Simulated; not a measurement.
Rock-salt BaSe was calculated with Hartree–Fock (plane waves, PAW).

Numerical settings: plane-wave cutoff 460 eV, 8×8×8 k mesh, Fermi–Dirac smearing 0.01 eV, scalar-relativistic PAW data made under PBE.

Response to compression and expansion:

| V (Å³/atom) | P (GPa) | direct gap at Γ (eV) | smallest gap on the k mesh (eV) |
|---|---|---|---|
| 38.644 | 1.88 | 9.571 | 8.531 |
| 39.779 | 0.75 | 9.400 | 8.552 |
| 40.678 | -0.02 | 9.271 | 8.565 |
| 41.695 | -0.79 | 9.131 | 8.576 |
| 42.712 | -1.47 | 8.997 | 8.583 |

The fundamental gap (8.56 eV at the equilibrium volume, on the SCF mesh) lies elsewhere than Γ–Γ.

Measured, for comparison: band gap 3.42 eV (2 K, zero-point motion not removed, indirect Γ–X, single crystal, as cited; as tabulated in Sobolev et al. (2017), doi:10.1007/s10812-017-0427-1).

Note: the cell is over a tenth larger than the published one (another phase or state, or a fault of the published cell, is possible).

Spin–orbit coupling is not included.
